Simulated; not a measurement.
## Surface energy of some solids

Method: PBE (PAW). "Average" means over low-index faces, run as unreconstructed slabs. References are experimental estimates for no single face, extrapolated to 0 K mostly from surface tensions of the liquid metals, so they are themselves uncertain. The table is a random draw of 8 from 10 values with such references.

Values in J/m².

| solid | reference | PBE | error (%) |
|---|---|---|---|
| fcc Au (average) | 1.5 | 0.84 | -44 |
| fcc Cu (average) | 1.83 | 1.46 | -20 |
| fcc Pd (average) | 2 | 1.50 | -25 |
| bcc Mo (average) | 2.9 | 3.01 | +3.8 |
| fcc Rh (average) | 2.7 | 2.29 | -15.2 |
| fcc Ag (average) | 1.25 | ? | ? |
| fcc Pt (average) | 2.49 | 1.75 | -30 |
| fcc Ir (average) | 3 | 2.70 | -10.0 |

Task: Estimate the withheld PBE value.

Result: The errors of the other rows run from -44 % to +3.8 %, with a median of -20 %; carried to the reference 1.25 it gives 1.00 J/m². The run gives 0.82 J/m² (-34 %); the row was picked among those where that median comes within half of the row's own error. Over these 8 values the mean error is -22 %, the mean absolute error 23 % (median 23 %), and the worst case fcc Au (average) at -44 %; the value is below the reference in 7 of 8 cases. Over all 10 the mean error is -19.6 % and the mean absolute error 20 % (median 20.0 %).

Part of each difference can come from the extrapolation behind the reference, not from PBE.

Spin–orbit coupling is left out, also for the solids with elements from indium on (fcc Au, fcc Pt, fcc Ir); its size isn't shown.

Differences are worked out from the printed values.

Each level is taken at its own relaxed cell. The program's density-functional and Hartree–Fock values are scalar-relativistic unless marked +SOC, with PAW data made under PBE.

Not in this set, of the solids of all kinds but layered and molecular ones with a reference value in our tables and a result at some level: 7 for a reference of another kind, counted apart (bcc Ba, fcc Ca, bcc Fe, bcc Nb, fcc Ni and 2 more); 2 for sources at odds (fcc Pb, bcc W). These can be a level's worst cases. Values held back for tests aren't counted. The metals Ce to Yb are counted apart.

References as tabulated in Patra et al. (2017), arXiv:1702.08515; Mehl and Papaconstantopoulos (1996), arXiv:mtrl-th/9602003.

The program is a code for electronic structure.
